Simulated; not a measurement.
# AlCCl (singlet): one geometry, many settings at a displaced geometry (v2)

What do other methods and options give for AlCCl (singlet) at this geometry, and how long do they take?

Program: an electronic-structure code, Gaussian basis. Level of theory: the settings change from run to run. These are calculated values, not measurements.

10 further runs of the same task are left out: 5 that didn't finish, 5 set aside as unsound or not needed. Runs told in other sessions of the task aren't counted.

### Step 1. The system

The geometry is a PBE0/def2-TZVP stationary point (not a proven minimum) with its atoms shifted at random (size 0.100 Å).

3 atoms, charge 0, spin multiplicity 1.

Atoms are counted from 1 here; the program's logs count them from 0.

Bond lengths: Al1–C2 1.909 Å, C2–Cl3 1.654 Å. Angles: Al1–C2–Cl3 145.3°.

### Step 2. HF/6-31G

File in.yaml:

```yaml
crystal:
  periodic: [false, false, false]
  atoms:
    - {symbol: Al, position_ang: [0.068629, -0.074321, 1.914961]}
    - {symbol: C, position_ang: [-0.096245, 0.432964, 0.081682]}
    - {symbol: Cl, position_ang: [-0.019625, -0.090117, -1.485055]}
basis:
  gaussian: {orbitals: 6-31G}
magnetization: {spin_polarized: false}
hamiltonian: {xc: hf}
output: {orbitals: {seedname: orbitals}}
```

On the command line:

```console
$ dft run in.yaml --threads 1 --pin off --events-out ev --progress --plain --max-ram 2393MiB
```

What it wrote:

```text
Functional definition: HF
  name "HF"
  cite "Fock, Z. Phys. 61, 126 (1930) doi:10.1007/BF01340294"
  parent pbe
  exchange = exact_x
  correlation = 0
407 factors; integrals over basis functions are off by at most 1.3e-4 eV
mean field evaluation 1: about -20109.1528 eV, gradient 9.2e0 eV
mean field evaluation 2: about -20109.1576 eV, gradient 9.2e0 eV
mean field evaluation 4: about -20109.8629 eV, gradient 2.5e0 eV
mean field evaluation 8: about -20109.9685 eV, gradient 1.8e-1 eV
mean field evaluation 16: about -20109.9757 eV, gradient 4.2e-1 eV
mean field evaluation 32: about -20109.9743 eV, gradient 2.6e0 eV
mean field evaluation 64: about -20109.9635 eV, gradient 1.8e-1 eV
mean field -20110.04398212 eV, -739.0304852655 hartree, gradient 3.1e-6 eV, S^2 0.000000; 2 other end points of the search recorded, 0 dependent functions left out
reference -20110.04398212 eV, -739.0304852655 hartree; 18, 18 occupied and 17, 17 virtual orbitals, 407 factors
Total energy: -20110.04398212 eV, -739.0304852655 hartree
```

It took 0.45 s on 1 thread of Arm Neoverse V1, shared host.

### Step 3. CASSCF(2,2)/cc-pVDZ

in.yaml: that of step 2 with these lines changed.

```diff
@@ -7,5 +7,5 @@
 basis:
-  gaussian: {orbitals: 6-31G}
-magnetization: {spin_polarized: false}
-hamiltonian: {xc: hf}
-output: {orbitals: {seedname: orbitals}}
+  gaussian: {orbitals: cc-pVDZ}
+correlation: {active_space: {window: {electrons: 2, orbitals: 2}}}
+scf: {lower_state_search: off}
+output: {forces: true}
```

Same command.

What it wrote:

```text
Functional definition: HF
  name "HF"
  cite "Fock, Z. Phys. 61, 126 (1930) doi:10.1007/BF01340294"
  parent pbe
  exchange = exact_x
  correlation = 0
these checks for a lower state are left out or cut short: stability, starts, cluster_reference, orbital_swaps, neighbouring_geometries, increment
511 factors; integrals over basis functions are off by at most 1.3e-3 eV
mean field evaluation 1: about -20111.3160 eV, gradient 1.2e1 eV
mean field evaluation 2: about -20111.5375 eV, gradient 1.2e1 eV
mean field evaluation 4: about -20112.4921 eV, gradient 2.9e0 eV
mean field evaluation 8: about -20112.6129 eV, gradient 2.4e-1 eV
mean field -20112.61423385 eV, -739.1249402744 hartree, gradient 2.5e-6 eV, S^2 0.000000; 0 other end points of the search recorded, 0 dependent functions left out
reference -20112.61423385 eV, -739.1249402744 hartree; 18, 18 occupied and 32, 32 virtual orbitals, 511 factors
state -20113.14463282 eV, -739.1444320769 hartree
the calculation of the forces begins
Total energy: -20113.14463282 eV, -739.1444320769 hartree
Atom 0 at     0.068629    -0.074321     1.914961 Å, force     0.072435    -0.165117     1.291547 eV/Å
Atom 1 at    -0.096245     0.432964     0.081682 Å, force    -0.061943     0.217760    -0.460020 eV/Å
Atom 2 at    -0.019625    -0.090117    -1.485055 Å, force    -0.010492    -0.052643    -0.831527 eV/Å
Dipole moment:     0.015532    -0.072866    -0.038390 e Å
Checks for a lower state left out: stability, starts, cluster_reference, orbital_swaps, neighbouring_geometries, increment
```

Wall time 0.87 s (1 thread of Arm Neoverse V1, shared host).

From the report: 4 determinants; active occupations 1.19, 0.81.

### Step 4. CASCI(4,2)/6-31G

File in.yaml:

```yaml
crystal:
  periodic: [false, false, false]
  atoms:
    - {symbol: Al, position_ang: [0.068629, -0.074321, 1.914961]}
    - {symbol: C, position_ang: [-0.096245, 0.432964, 0.081682]}
    - {symbol: Cl, position_ang: [-0.019625, -0.090117, -1.485055]}
basis:
  gaussian: {orbitals: 6-31G}
correlation: {active_space: {window: {electrons: 4, orbitals: 2}, fixed_orbitals: true}}
```

Launched as before.

What it wrote:

```text
Functional definition: HF
  name "HF"
  cite "Fock, Z. Phys. 61, 126 (1930) doi:10.1007/BF01340294"
  parent pbe
  exchange = exact_x
  correlation = 0
407 factors; integrals over basis functions are off by at most 1.3e-4 eV
mean field evaluation 1: about -20109.1528 eV, gradient 9.2e0 eV
mean field evaluation 2: about -20109.1576 eV, gradient 9.2e0 eV
mean field evaluation 4: about -20109.8629 eV, gradient 2.5e0 eV
mean field evaluation 8: about -20109.9685 eV, gradient 1.8e-1 eV
mean field evaluation 16: about -20109.9757 eV, gradient 4.2e-1 eV
mean field evaluation 32: about -20110.0165 eV, gradient 1.2e-1 eV
mean field -20110.04398212 eV, -739.0304852655 hartree, gradient 1.2e-6 eV, S^2 0.000000; 5 other end points of the search recorded, 0 dependent functions left out
reference -20110.04398212 eV, -739.0304852655 hartree; 18, 18 occupied and 17, 17 virtual orbitals, 407 factors
state -20110.04398212 eV, -739.0304852655 hartree
Total energy: -20110.04398212 eV, -739.0304852655 hartree
```

It took 0.51 s on 1 thread of Arm Neoverse V1, shared host.

From the report: 1 determinant; active occupations 2.00, 2.00. With so small a space the active step adds no correlation: the energy is the mean field's.

### Step 5. BCCD(T) on RHF/STO-3G

in.yaml: that of step 4 with these lines changed.

```diff
@@ -7,3 +7,5 @@
 basis:
-  gaussian: {orbitals: 6-31G}
-correlation: {active_space: {window: {electrons: 4, orbitals: 2}, fixed_orbitals: true}}
+  gaussian: {orbitals: STO-3G}
+magnetization: {spin_polarized: false}
+hamiltonian: {pseudopotentials: {relativity: scalar}}
+correlation: {method: bccd_t, electrons: valence}
```

The command is unchanged.

What it wrote:

```text
Functional definition: HF
  name "HF"
  cite "Fock, Z. Phys. 61, 126 (1930) doi:10.1007/BF01340294"
  parent pbe
  exchange = exact_x
  correlation = 0
255 factors; integrals over basis functions are off by at most 5.9e-5 eV
mean field evaluation 1: about -19922.4553 eV, gradient 1.4e1 eV
mean field evaluation 2: about -19922.5086 eV, gradient 1.4e1 eV
mean field evaluation 4: about -19923.9131 eV, gradient 2.1e0 eV
mean field evaluation 8: about -19924.0012 eV, gradient 6.7e-5 eV
mean field evaluation 16: about -19924.1489 eV, gradient 6.4e-1 eV
mean field evaluation 32: about -19923.9566 eV, gradient 1.7e-2 eV
mean field evaluation 64: about -19924.0049 eV, gradient 1.0e-2 eV
mean field evaluation 96: about -19923.9566 eV, gradient 9.2e-2 eV
mean field -19924.28506745 eV, -732.2039710632 hartree, gradient 9.3e-7 eV, S^2 0.000000; 5 other end points of the search recorded, 0 dependent functions left out; unrestricted orbitals would lower it
determinant -19924.28506745 eV, -732.2039710632 hartree, with singles and doubles -19926.71547105 eV, -732.2932867484 hartree
determinant -19924.00015122 eV, -732.1935005851 hartree, with singles and doubles -19926.78771008 eV, -732.2959414838 hartree
determinant -19924.28506745 eV, -732.2039710632 hartree, with singles and doubles -19926.79616428 eV, -732.2962521698 hartree
determinant -19924.00015122 eV, -732.1935005851 hartree, with singles and doubles -19926.87086185 eV, -732.2989972548 hartree
mean field evaluation 128: about -19924.0001 eV, gradient 7.3e-2 eV
unrestricted determinant -19925.82171745 eV, -732.2604419094 hartree, S^2 1.0482
11 core orbitals not correlated: weight in the atoms' cores, before any rotation towards them, 1.000 or more for the frozen orbitals, at most 0.000 for the correlated occupied ones
reference -19924.00015122 eV, -732.1935005851 hartree; 7, 7 occupied and 5, 5 virtual orbitals, 255 factors
second order -1.80858584 eV of doubles, -0.00000000 eV of singles
cycle   1  -2.87176923 eV  change   -1.1e-3 eV  update   3.8e-2
cycle   2  -2.87994154 eV  change   -8.2e-3 eV  update   1.1e-2
cycle   3  -2.86284899 eV  change    1.7e-2 eV  update   7.5e-3
cycle   4  -2.85577587 eV  change    7.1e-3 eV  update   4.2e-3
cycle   5  -2.85402209 eV  change    1.8e-3 eV  update   3.1e-3
cycle   6  -2.85140737 eV  change    2.6e-3 eV  update   2.6e-3
cycle   7  -2.84437455 eV  change    7.0e-3 eV  update   2.2e-3
cycle   8  -2.83685335 eV  change    7.5e-3 eV  update   1.4e-3
cycle   9  -2.83439131 eV  change    2.5e-3 eV  update   7.1e-4
cycle  10  -2.83391882 eV  change    4.7e-4 eV  update   4.2e-4
cycle  11  -2.83359863 eV  change    3.2e-4 eV  update   2.5e-4
cycle  12  -2.83327541 eV  change    3.2e-4 eV  update   1.4e-4
cycle  13  -2.83313816 eV  change    1.4e-4 eV  update   7.1e-5
cycle  14  -2.83308838 eV  change    5.0e-5 eV  update   3.3e-5
cycle  15  -2.83307599 eV  change    1.2e-5 eV  update   1.6e-5
cycle  16  -2.83307894 eV  change   -2.9e-6 eV  update   7.7e-6
perturbative correction -0.22123538 eV, -0.0081302501 hartree
Total energy: -19927.05446554 eV, -732.3057445660 hartree
Relativity: scalar
```

Wall time 0.6 s (1 thread of Arm Neoverse V1, shared host).

From the report: correlation -3.0543 eV; largest double amplitude 0.38.

### Step 6. CCSD on RHF/STO-3G

in.yaml: that of step 5 with these lines changed.

```diff
@@ -7,5 +7,4 @@
 basis:
-  gaussian: {orbitals: STO-3G}
+  gaussian: {orbitals: STO-3G, point_charges: [{charge: -1.00, position_ang: [4.800, -0.502, 0.110]}]}
 magnetization: {spin_polarized: false}
-hamiltonian: {pseudopotentials: {relativity: scalar}}
-correlation: {method: bccd_t, electrons: valence}
+correlation: {method: ccsd, electrons: outside_noble_gas}
```

The command is unchanged.

What it wrote:

```text
Functional definition: HF
  name "HF"
  cite "Fock, Z. Phys. 61, 126 (1930) doi:10.1007/BF01340294"
  parent pbe
  exchange = exact_x
  correlation = 0
255 factors; integrals over basis functions are off by at most 5.9e-5 eV
mean field evaluation 1: about -19883.6322 eV, gradient 1.4e1 eV
mean field evaluation 2: about -19883.6851 eV, gradient 1.4e1 eV
mean field evaluation 4: about -19885.0961 eV, gradient 2.1e0 eV
mean field evaluation 8: about -19885.1865 eV, gradient 9.1e-2 eV
mean field evaluation 16: about -19885.6083 eV, gradient 3.5e-2 eV
mean field evaluation 32: about -19885.1809 eV, gradient 8.9e-2 eV
mean field evaluation 64: about -19885.6086 eV, gradient 4.0e-1 eV
mean field evaluation 96: about -19885.6083 eV, gradient 1.2e-2 eV
mean field evaluation 128: about -19885.1378 eV, gradient 9.1e-2 eV
mean field -19885.60835981 eV, -730.7826282734 hartree, gradient 2.2e-6 eV, S^2 0.000000; 6 other end points of the search recorded, 0 dependent functions left out; unrestricted orbitals would lower it
determinant -19885.60835981 eV, -730.7826282734 hartree, with singles and doubles -19888.02114371 eV, -730.8712964464 hartree
determinant -19885.18093738 eV, -730.7669207890 hartree, with singles and doubles -19887.95582661 eV, -730.8688960872 hartree
determinant -19885.60835981 eV, -730.7826282734 hartree, with singles and doubles -19888.08377660 eV, -730.8735981626 hartree
determinant -19885.18093738 eV, -730.7669207890 hartree, with singles and doubles -19888.06001543 eV, -730.8727249560 hartree
unrestricted determinant -19887.07513916 eV, -730.8365314206 hartree, S^2 1.0418
11 core orbitals not correlated: weight in the atoms' cores, before any rotation towards them, 1.000 or more for the frozen orbitals, at most 0.000 for the correlated occupied ones
reference -19885.60835981 eV, -730.7826282734 hartree; 7, 7 occupied and 5, 5 virtual orbitals, 255 factors
second order -1.65039784 eV of doubles, -0.00000000 eV of singles
cycle   1  -2.47541474 eV  change    2.1e-6 eV  update   8.7e-6
WARN: the results are in doubt because among natural orbitals full CI differs from the method by -0.117 eV
Total energy: -19888.08377454 eV, -730.8735980871 hartree
In doubt: among natural orbitals full CI differs from the method by -0.117 eV
```

It took 0.48 s on 1 thread of Arm Neoverse V1, shared host.

From the report: correlation -2.4754 eV; T1 0.020; largest double amplitude 0.30. Mind the lines of doubt at the end of the log.

### Step 7. MP2 on RHF/cc-pVDZ

File in.yaml:

```yaml
crystal:
  periodic: [false, false, false]
  atoms:
    - {symbol: Al, position_ang: [0.068629, -0.074321, 1.914961]}
    - {symbol: C, position_ang: [-0.096245, 0.432964, 0.081682]}
    - {symbol: Cl, position_ang: [-0.019625, -0.090117, -1.485055]}
basis:
  gaussian: {orbitals: cc-pVDZ, fitting: {mean_field: def2-universal-jkfit}}
magnetization: {spin_polarized: false}
correlation: {method: mp2, electrons: outside_noble_gas}
```

Same command.

What it wrote:

```text
Functional definition: HF
  name "HF"
  cite "Fock, Z. Phys. 61, 126 (1930) doi:10.1007/BF01340294"
  parent pbe
  exchange = exact_x
  correlation = 0
331 factors; integrals over basis functions are off by at most 5.0e-2 eV
mean field evaluation 1: about -20111.5395 eV, gradient 1.2e1 eV
mean field evaluation 2: about -20112.2896 eV, gradient 7.0e0 eV
mean field evaluation 4: about -20112.5750 eV, gradient 1.2e0 eV
mean field evaluation 8: about -20112.6128 eV, gradient 1.1e-6 eV
mean field evaluation 16: about -20112.7392 eV, gradient 3.3e-4 eV
mean field evaluation 32: about -20112.6128 eV, gradient 1.3e-3 eV
mean field -20112.73917491 eV, -739.1295317738 hartree, gradient 7.0e-6 eV, S^2 0.000000; 5 other end points of the search recorded, 0 dependent functions left out; unrestricted orbitals would lower it
unrestricted determinant -20113.98417373 eV, -739.1752846364 hartree, S^2 1.1675
11 core orbitals not correlated: weight in the atoms' cores, before any rotation towards them, 1.000 or more for the frozen orbitals, at most 0.000 for the correlated occupied ones
reference -20112.73917491 eV, -739.1295317738 hartree; 7, 7 occupied and 32, 32 virtual orbitals, 331 factors
second order -7.75294211 eV of doubles, -0.00000000 eV of singles
Total energy: -20120.49211702 eV, -739.4144471412 hartree
```

Run time: 0.99 s. Hardware: 1 thread of Arm Neoverse V1, shared host.

### Step 8. CISD/cc-pVDZ

File in.yaml:

```yaml
crystal:
  periodic: [false, false, false]
  atoms:
    - {symbol: Al, position_ang: [0.068629, -0.074321, 1.914961]}
    - {symbol: C, position_ang: [-0.096245, 0.432964, 0.081682]}
    - {symbol: Cl, position_ang: [-0.019625, -0.090117, -1.485055]}
basis:
  gaussian: {orbitals: cc-pVDZ}
correlation: {active_space: {ras: {orbitals: [7, 0, 32], electrons: 14, max_holes: 2, max_particles: 2}, fixed_orbitals: true}}
scf: {lower_state_search: off}
```

The command is unchanged.

What it wrote:

```text
Functional definition: HF
  name "HF"
  cite "Fock, Z. Phys. 61, 126 (1930) doi:10.1007/BF01340294"
  parent pbe
  exchange = exact_x
  correlation = 0
these checks for a lower state are left out or cut short: stability, starts, cluster_reference, orbital_swaps, neighbouring_geometries, increment
511 factors; integrals over basis functions are off by at most 1.3e-3 eV
mean field evaluation 1: about -20111.3160 eV, gradient 1.2e1 eV
mean field evaluation 2: about -20111.5375 eV, gradient 1.2e1 eV
mean field evaluation 4: about -20112.4921 eV, gradient 2.9e0 eV
mean field evaluation 8: about -20112.6129 eV, gradient 2.4e-1 eV
mean field evaluation 16: about -20112.6142 eV, gradient 2.5e-6 eV
mean field -20112.61423385 eV, -739.1249402744 hartree, gradient 2.5e-6 eV, S^2 0.000000; 0 other end points of the search recorded, 0 dependent functions left out
reference -20112.61423385 eV, -739.1249402744 hartree; 18, 18 occupied and 32, 32 virtual orbitals, 511 factors
state -20120.53997484 eV, -739.4162058836 hartree
Total energy: -20120.53997484 eV, -739.4162058836 hartree
Checks for a lower state left out: stability, starts, cluster_reference, orbital_swaps, neighbouring_geometries, increment
```

Wall time 1.4 s (1 thread of Arm Neoverse V1, shared host).

From the report: 36,469 determinants.

### Step 9. BCCD(T) on RHF/cc-pVDZ

File in.yaml:

```yaml
crystal:
  periodic: [false, false, false]
  atoms:
    - {symbol: Al, position_ang: [0.068629, -0.074321, 1.914961]}
    - {symbol: C, position_ang: [-0.096245, 0.432964, 0.081682]}
    - {symbol: Cl, position_ang: [-0.019625, -0.090117, -1.485055]}
basis:
  gaussian: {orbitals: cc-pVDZ}
magnetization: {spin_polarized: false}
hamiltonian: {pseudopotentials: {relativity: none}}
correlation: {method: bccd_t, electrons: all}
scf: {omitted_lower_state_checks: [cluster_reference]}
```

The command is unchanged.

What it wrote:

```text
Functional definition: HF
  name "HF"
  cite "Fock, Z. Phys. 61, 126 (1930) doi:10.1007/BF01340294"
  parent pbe
  exchange = exact_x
  correlation = 0
these checks for a lower state are left out or cut short: cluster_reference
511 factors; integrals over basis functions are off by at most 1.3e-3 eV
mean field evaluation 1: about -20111.3160 eV, gradient 1.2e1 eV
mean field evaluation 2: about -20111.5375 eV, gradient 1.2e1 eV
mean field evaluation 4: about -20112.4921 eV, gradient 2.9e0 eV
mean field evaluation 8: about -20112.6129 eV, gradient 2.4e-1 eV
mean field evaluation 16: about -20112.6238 eV, gradient 6.3e-1 eV
mean field evaluation 32: about -20112.7405 eV, gradient 2.7e-5 eV
mean field evaluation 64: about -20112.6142 eV, gradient 6.7e-3 eV
mean field -20112.74049102 eV, -739.1295801398 hartree, gradient 1.7e-6 eV, S^2 0.000000; 5 other end points of the search recorded, 0 dependent functions left out; unrestricted orbitals would lower it
reference -20112.74049102 eV, -739.1295801398 hartree; 18, 18 occupied and 32, 32 virtual orbitals, 511 factors
second order -8.12105325 eV of doubles, -0.00000000 eV of singles
cycle   1  -8.71215706 eV  change   -5.9e-1 eV  update   1.1e-1
cycle   2  -9.05058129 eV  change   -3.4e-1 eV  update   4.3e-2
cycle   3  -9.15248101 eV  change   -1.0e-1 eV  update   3.0e-2
cycle   4  -9.14260738 eV  change    9.9e-3 eV  update   1.2e-2
cycle   5  -9.13257132 eV  change    1.0e-2 eV  update   6.7e-3
cycle   6  -9.13545479 eV  change   -2.9e-3 eV  update   3.8e-3
cycle   7  -9.13458639 eV  change    8.7e-4 eV  update   2.4e-3
cycle   8  -9.13677955 eV  change   -2.2e-3 eV  update   1.6e-3
cycle   9  -9.13850755 eV  change   -1.7e-3 eV  update   7.8e-4
cycle  10  -9.13833239 eV  change    1.8e-4 eV  update   3.4e-4
cycle  11  -9.13858708 eV  change   -2.5e-4 eV  update   1.7e-4
cycle  12  -9.13854809 eV  change    3.9e-5 eV  update   7.7e-5
cycle  13  -9.13859552 eV  change   -4.7e-5 eV  update   4.0e-5
cycle  14  -9.13859142 eV  change    4.1e-6 eV  update   2.2e-5
perturbative correction -0.38805229 eV, -0.0142606585 hartree
Total energy: -20122.26713473 eV, -739.4796778387 hartree
Checks for a lower state left out: cluster_reference
```

Wall time 2.9 s (1 thread of Arm Neoverse V1, shared host).

From the report: correlation -9.5266 eV; largest double amplitude 0.09.

[end of part 1 of 2]
